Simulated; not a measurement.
Rock-salt CaTe, treated with r²SCAN+SOC (plane waves, PAW).

Settings: plane-wave cutoff 560 eV, 10×10×10 k mesh, Fermi–Dirac smearing 0.01 eV, PAW data made under PBE.

The volume scan:

```
V (Å³/atom)  E − E_lowest (meV/atom)  P (GPa)
-----------  -----------------------  -------
30.513                         16.19    2.805
31.162                          6.95    1.774
31.812                          1.68    0.843
32.461                          0.00    0.002
33.110                          1.56   -0.757
33.759                          6.04   -1.443
34.408                         13.16   -2.063
```

### Question
Fit the third-order Birch–Murnaghan equation and give B0 and B′.

### Answer
V0 = 32.462 Å³/atom, B0 = 39.9 GPa, B′ = 4.1 (fit to the energies at full precision).

Measured, for comparison: bulk modulus 41.8 GPa (temperature not stated, not corrected to a static lattice; as tabulated in Roshan et al. (2021), arXiv:2110.13857); equilibrium volume per atom 31.98 Å³/atom (room temperature, not corrected to a static lattice; as tabulated in Lucero et al. (2012), arXiv:1111.4515). Computed (rounded) less measured: bulk modulus -5 %, equilibrium volume per atom +1.5 %.

The computed numbers hold no vibrational or temperature effects.
